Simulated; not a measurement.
# C6H12: single points with varied inputs, part 2 of 2

Gaussian basis; the settings change from run to run. Earlier steps stand in the parts before.

## (6) MP2/STO-3G

This run has density fitting with def2-universal-jkfit, correlated electrons set to outside_noble_gas, the search for lower states set to off.

Input file in.yaml:

```yaml
crystal:
  periodic: [false, false, false]
  atoms:
    - {symbol: C, position_ang: [-2.124625, 0.538142, 0.996361]}
    - {symbol: C, position_ang: [-1.015894, -0.164248, 0.784446]}
    - {symbol: C, position_ang: [-0.376988, -0.974738, 1.868547]}
    - {symbol: C, position_ang: [-0.343677, -0.183665, -0.556914]}
    - {symbol: C, position_ang: [1.049531, 0.441354, -0.565893]}
    - {symbol: C, position_ang: [1.670942, 0.442285, -1.951394]}
    - {symbol: H, position_ang: [-2.610613, 0.553362, 1.966003]}
    - {symbol: H, position_ang: [-2.584857, 1.119454, 0.204507]}
    - {symbol: H, position_ang: [-0.965586, -0.949157, 2.786290]}
    - {symbol: H, position_ang: [-0.265663, -2.019088, 1.557576]}
    - {symbol: H, position_ang: [0.627805, -0.608347, 2.100002]}
    - {symbol: H, position_ang: [-0.973866, 0.337773, -1.284090]}
    - {symbol: H, position_ang: [-0.260912, -1.223261, -0.902354]}
    - {symbol: H, position_ang: [1.703286, -0.099348, 0.125738]}
    - {symbol: H, position_ang: [0.980241, 1.466478, -0.186461]}
    - {symbol: H, position_ang: [2.665430, 0.894120, -1.944274]}
    - {symbol: H, position_ang: [1.054982, 1.004535, -2.658920]}
    - {symbol: H, position_ang: [1.770483, -0.575642, -2.339182]}
basis:
  gaussian: {orbitals: STO-3G, fitting: {mean_field: def2-universal-jkfit}}
hamiltonian: {xc: {name: HF}}
correlation: {method: mp2, electrons: outside_noble_gas}
scf: {lower_state_search: off}
```

On the command line:

```
$ dft run in.yaml --threads 2 --pin off --events-out ev --progress --plain --max-ram 31744MiB --backend cpu
```

What it wrote (excerpt; [...] marks lines left out):

```text
Functional definition: HF
  name "HF"
  cite "Fock, Z. Phys. 61, 126 (1930) doi:10.1007/BF01340294"
  parent pbe
[...]
666 factors; integrals over basis functions are off by at most 3.8e-3 eV
[...]
mean field -6296.78154210 eV, -231.4024535604 hartree, gradient 2.5e-6 eV, S^2 0.000000; 0 other end points of the search recorded, 0 dependent functions left out
6 core orbitals not correlated: weight in the atoms' cores, before any rotation towards them, 1.000 or more for the frozen orbitals, at most 0.000 for the correlated occupied ones
reference -6296.78154210 eV, -231.4024535604 hartree; 18, 18 occupied and 18, 18 virtual orbitals, 666 factors
second order -8.85726574 eV of doubles, -0.00000000 eV of singles
Total energy: -6305.63880784 eV, -231.7279520726 hartree
Checks for a lower state left out: stability, starts, cluster_reference, orbital_swaps, neighbouring_geometries, increment
```

Wall time 0.2 s (2 threads of AMD EPYC 7R13, shared host).

## (7) r2SCANh/aug-cc-pVTZ

Set apart from the defaults: charge +1, multiplicity 2, D3(BJ) dispersion.

Changes to in.yaml since step 6:

```diff
@@ -22,5 +22,6 @@
 basis:
-  gaussian: {orbitals: STO-3G, fitting: {mean_field: def2-universal-jkfit}}
-hamiltonian: {xc: {name: HF}}
-correlation: {method: mp2, electrons: outside_noble_gas}
-scf: {lower_state_search: off}
+  gaussian: {orbitals: aug-cc-pVTZ}
+total_charge: 1
+magnetization: {spin_polarized: true, initial_magnetization: 1}
+hamiltonian: {xc: {name: r2SCANh}, dispersion: d3bj}
+output: {forces: true}
```

On the command line:

```
$ dft run in.yaml --threads 2 --pin off --events-out ev --progress --plain --max-ram 31744MiB --backend cuda --devices 0, --max-vram 18GiB
```

What it wrote (excerpt; [...] marks lines left out):

```text
Warning: the engine holds no damping parameters fitted to this dispersion correction and functional, so the run takes those fitted to r2scanh beside the three-body term, which d3bj leaves out (hamiltonian.dispersion, under Limitations)
Functional definition: r2SCANh
  name "r2SCANh"
  cite "Bursch, Neugebauer, Ehlert & Grimme, J. Chem. Phys. 156, 134105 (2022) doi:10.1063/5.0086040"
  cite "Furness, Kaplan, Ning, Perdew & Sun, J. Phys. Chem. Lett. 11, 8208 (2020) doi:10.1021/acs.jpclett.0c02405"
  cite "Furness, Kaplan, Ning, Perdew & Sun, J. Phys. Chem. Lett. 11, 9248 (2020) doi:10.1021/acs.jpclett.0c03077"
  parent r2scan
[...]
1950 factors; their error is unknown
[...]
mean field -6406.77393180 eV, -235.4445993263 hartree, gradient 7.6e-5 eV, S^2 0.754409; 1 other end points of the search recorded, 0 dependent functions left out
[...]
reference -6406.77395132 eV, -235.4446000435 hartree; 24, 23 occupied and 528, 529 virtual orbitals, 1950 factors
[...]
Atom 7 at    -2.584857     1.119454     0.204507 Å, force     0.034593     0.006550     0.045500 eV/Å
Atom 8 at    -0.965586    -0.949157     2.786290 Å, force     0.104034     0.006600    -0.070450 eV/Å
Atom 9 at    -0.265663    -2.019088     1.557576 Å, force     0.130240     0.113845    -0.142013 eV/Å
Atom 10 at     0.627805    -0.608347     2.100002 Å, force     0.071829     0.021377    -0.176126 eV/Å
Atom 11 at    -0.973866     0.337773    -1.284090 Å, force     0.087562    -0.022354     0.066443 eV/Å
Atom 12 at    -0.260912    -1.223261    -0.902354 Å, force     0.118244     0.021573     0.197142 eV/Å
Atom 13 at     1.703286    -0.099348     0.125738 Å, force    -0.161663    -0.032085    -0.031465 eV/Å
Atom 14 at     0.980241     1.466478    -0.186461 Å, force    -0.030744    -0.095154    -0.057006 eV/Å
Atom 15 at     2.665430     0.894120    -1.944274 Å, force    -0.128768     0.017906     0.167817 eV/Å
Atom 16 at     1.054982     1.004535    -2.658920 Å, force     0.120053    -0.023594     0.060745 eV/Å
Atom 17 at     1.770483    -0.575642    -2.339182 Å, force     0.005194     0.120697     0.065793 eV/Å
Dipole moment:    -0.621926    -0.025199     0.494936 e Å
```

Wall time 6.5 s (1 × H100 (card shared with other runs) with 2 threads of AMD EPYC 7R13, shared host); peak host memory 1.3 GiB.

Largest force 5.741 eV/Å, ⟨S²⟩ 0.754.

## (8) B2PLYP/def2-mTZVP

Options: a grid of angular degree 11, a point charge of 1.00 e beside it.

Changes to in.yaml since step 7:

```diff
@@ -22,6 +22,3 @@
 basis:
-  gaussian: {orbitals: aug-cc-pVTZ}
-total_charge: 1
-magnetization: {spin_polarized: true, initial_magnetization: 1}
-hamiltonian: {xc: {name: r2SCANh}, dispersion: d3bj}
-output: {forces: true}
+  gaussian: {orbitals: def2-mTZVP, final_grid: {core_spheres: 5, valence_spheres: 4, degree: 11}, point_charges: [{charge: 1.00, position_ang: [7.116, 0.194, -0.885]}]}
+hamiltonian: {xc: {name: B2PLYP}}
```

On the command line:

```
$ dft run in.yaml --threads 2 --pin off --events-out ev --progress --plain --max-ram 31744MiB --backend cpu
```

What it wrote (excerpt; [...] marks lines left out):

```text
Functional definition: B2PLYP
  name "B2PLYP"
  cite "Grimme, J. Chem. Phys. 124, 034108 (2006) doi:10.1063/1.2148954"
  cite "Becke, Phys. Rev. A 38, 3098 (1988) doi:10.1103/PhysRevA.38.3098"
  cite "Lee, Yang & Parr, Phys. Rev. B 37, 785 (1988) doi:10.1103/PhysRevB.37.785"
[...]
1490 factors; integrals over basis functions are off by at most 1.1e-3 eV
[...]
mean field -6403.89007378 eV, -235.3386194988 hartree, gradient 3.9e-6 eV, S^2 0.000000; 0 other end points of the search recorded, 0 dependent functions left out
6 core orbitals not correlated: weight in the atoms' cores, before any rotation towards them, 1.000 or more for the frozen orbitals, at most 0.000 for the correlated occupied ones
reference -6403.89019447 eV, -235.3386239342 hartree; 18, 18 occupied and 126, 126 virtual orbitals, 1490 factors
second order -27.28513150 eV of doubles, -0.00000000 eV of singles
Total energy: -6411.25717998 eV, -235.6093556580 hartree
```

Wall time 3.1 s (2 threads of AMD EPYC 7R13, shared host).

## (9) B3LYP5/6-31++G**

Options: charge +1, multiplicity 2, high accuracy.

Changes to in.yaml since step 8:

```diff
@@ -22,3 +22,6 @@
 basis:
-  gaussian: {orbitals: def2-mTZVP, final_grid: {core_spheres: 5, valence_spheres: 4, degree: 11}, point_charges: [{charge: 1.00, position_ang: [7.116, 0.194, -0.885]}]}
-hamiltonian: {xc: {name: B2PLYP}}
+  gaussian: {orbitals: "6-31++G**"}
+total_charge: 1
+magnetization: {spin_polarized: true, initial_magnetization: 1}
+hamiltonian: {xc: {name: B3LYP5}}
+accuracy: high
```

Same command.

What it wrote (excerpt; [...] marks lines left out):

```text
Functional definition: B3LYP5
  name "B3LYP5"
  cite "Stephens, Devlin, Chabalowski & Frisch, J. Phys. Chem. 98, 11623 (1994) doi:10.1021/j100096a001"
  cite "Becke, Phys. Rev. A 38, 3098 (1988) doi:10.1103/PhysRevA.38.3098"
  cite "Lee, Yang & Parr, Phys. Rev. B 37, 785 (1988) doi:10.1103/PhysRevB.37.785"
  cite "Vosko, Wilk & Nusair, Can. J. Phys. 58, 1200 (1980) doi:10.1139/p80-159"
[...]
4218 factors; integrals over basis functions are off by at most 9.6e-9 eV
[...]
mean field -6404.87232519 eV, -235.3747165723 hartree, gradient 5.8e-8 eV, S^2 0.752285; 0 other end points of the search recorded, 0 dependent functions left out
reference -6404.87239058 eV, -235.3747189755 hartree; 24, 23 occupied and 162, 163 virtual orbitals, 4218 factors
Total energy: -6404.87239058 eV, -235.3747189755 hartree
```

Run time: 27 s. Hardware: 2 threads of AMD EPYC 7R13, shared host; peak memory 1.5 GiB.

⟨S²⟩ 0.752.

## (10) revPBE0/def2-SVPD

This run has D3(BJ) dispersion, high accuracy.

Changes to in.yaml since step 9:

```diff
@@ -22,6 +22,5 @@
 basis:
-  gaussian: {orbitals: "6-31++G**"}
-total_charge: 1
-magnetization: {spin_polarized: true, initial_magnetization: 1}
-hamiltonian: {xc: {name: B3LYP5}}
+  gaussian: {orbitals: def2-SVPD}
+hamiltonian: {xc: {name: revPBE0}, dispersion: d3bj}
 accuracy: high
+output: {forces: true}
```

Same command.

What it wrote (excerpt; [...] marks lines left out):

```text
Functional definition: revPBE0
  name "revPBE0"
  cite "Zhang & Yang, Phys. Rev. Lett. 80, 890 (1998) doi:10.1103/PhysRevLett.80.890"
  cite "Adamo & Barone, J. Chem. Phys. 110, 6158 (1999) doi:10.1063/1.478522"
  cite "Perdew, Burke & Ernzerhof, Phys. Rev. Lett. 77, 3865 (1996) doi:10.1103/PhysRevLett.77.3865"
[...]
4386 factors; integrals over basis functions are off by at most 3.4e-9 eV
[...]
mean field -6410.90978468 eV, -235.5965891161 hartree, gradient 3.3e-8 eV, S^2 0.000000; 0 other end points of the search recorded, 0 dependent functions left out
[...]
reference -6410.90978959 eV, -235.5965892968 hartree; 24, 24 occupied and 192, 192 virtual orbitals, 4386 factors
Total energy: -6411.74669693 eV, -235.6273450743 hartree
Atom 0 at    -2.124625     0.538142     0.996361 Å, force    -0.339472     0.203356     0.058685 eV/Å
[...]
Atom 8 at    -0.965586    -0.949157     2.786290 Å, force    -0.108864    -0.001247     0.193801 eV/Å
Atom 9 at    -0.265663    -2.019088     1.557576 Å, force     0.026036    -0.211771    -0.066969 eV/Å
Atom 10 at     0.627805    -0.608347     2.100002 Å, force     0.206940     0.074831     0.048837 eV/Å
Atom 11 at    -0.973866     0.337773    -1.284090 Å, force    -0.108876     0.089951    -0.138583 eV/Å
Atom 12 at    -0.260912    -1.223261    -0.902354 Å, force     0.007145    -0.198717    -0.067015 eV/Å
Atom 13 at     1.703286    -0.099348     0.125738 Å, force     0.122907    -0.097207     0.132047 eV/Å
Atom 14 at     0.980241     1.466478    -0.186461 Å, force    -0.015572     0.192949     0.085248 eV/Å
Atom 15 at     2.665430     0.894120    -1.944274 Å, force     0.210488     0.094420     0.002792 eV/Å
Atom 16 at     1.054982     1.004535    -2.658920 Å, force    -0.128102     0.116388    -0.144230 eV/Å
Atom 17 at     1.770483    -0.575642    -2.339182 Å, force     0.018435    -0.211246    -0.076204 eV/Å
Dipole moment:     0.110810    -0.047603    -0.015315 e Å
```

It took 25 s on 2 threads of AMD EPYC 7R13, shared host; peak memory 1.6 GiB.

Largest force 0.400 eV/Å, dipole 0.58 D.

## (11) The runs in one table

```csv
level,charge,multiplicity,geometry,functions,energy (eV),time
wB97X-V/6-31G,0,1,"shaken, point charge",78,-6411.108,5.5 s
CAM-B3LYP/6-31G*,0,1,relaxed,114,-6413.638,3.6 s
LC-wPBE/def2-TZVP,0,1,shaken,258,-6392.338,6 s
B97/6-31++G**,0,1,relaxed,186,-6416.099,11 s
MP2/STO-3G,0,1,relaxed,42,-6305.639,0.2 s
r2SCANh/aug-cc-pVTZ,1,2,relaxed,552,-6406.891,6.5 s
B2PLYP/def2-mTZVP,0,1,"relaxed, point charge",150,-6411.257,3.1 s
B3LYP5/6-31++G**,1,2,relaxed,186,-6404.872,27 s
revPBE0/def2-SVPD,0,1,relaxed,216,-6411.747,25 s
```

## (12) What came out

This closing draws on all 2 parts.

```
                                         quantity                   value
                                             runs                       9
                                         quickest       MP2/STO-3G, 0.2 s
                                          slowest  B3LYP5/6-31++G**, 27 s
spread of total energies, same state and geometry                110.5 eV
                  dipole, same state and geometry          0.58 to 0.62 D
```

In words: Run time spans a factor of 133, from MP2/STO-3G to B3LYP5/6-31++G**. The jobs differ in tasks and options as well as level. Total energies at one charge and spin differ by 110 eV between levels, so only differences within one level mean anything. At the PBE0-D4/def2-TZVP geometry and in the same state, runs without warnings or point charges leave forces up to 0.73 eV/Å (B97/6-31++G**), against 38.9 eV/Å where the atoms were moved.
